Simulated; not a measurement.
B20 (FeSi-type) RuSi was calculated with PBE0 (PAW).

Numerical settings: plane-wave cutoff 500 eV, 6×6×6 k mesh, Fermi–Dirac smearing 0.05 eV, no spin polarisation, scalar-relativistic PAW data made under PBE.

Cell (relaxed with r²SCAN):

```
RuSi
1.0
    4.70547     0.00000     0.00000
    0.00000     4.70547     0.00000
    0.00000     0.00000     4.70547
Si Ru
4 4
Direct
  0.16243   0.33757   0.66243
  0.66243   0.16243   0.33757
  0.83757   0.83757   0.83757
  0.33757   0.66243   0.16243
  0.87076   0.62924   0.37076
  0.37076   0.87076   0.62924
  0.12924   0.12924   0.12924
  0.62924   0.37076   0.87076
```

Estimate the band gap that the calculation returns.


* **band gap**: 1.45 eV (on the SCF k mesh)

Measured, for comparison: band gap 0.28 ± 0.03 eV (temperature not stated, not corrected to a static lattice, resistivity; middle of the range; as tabulated in Tomczak (2018), arXiv:1802.07220).

Note: exact exchange on metals is sensitive to the k mesh and can open a false gap; cell and atoms aren't relaxed at this level (largest force component 0.08 eV/Å, pressure -4.0 GPa).

Spin–orbit coupling is not included.

Static lattice: no zero-point or thermal effects.
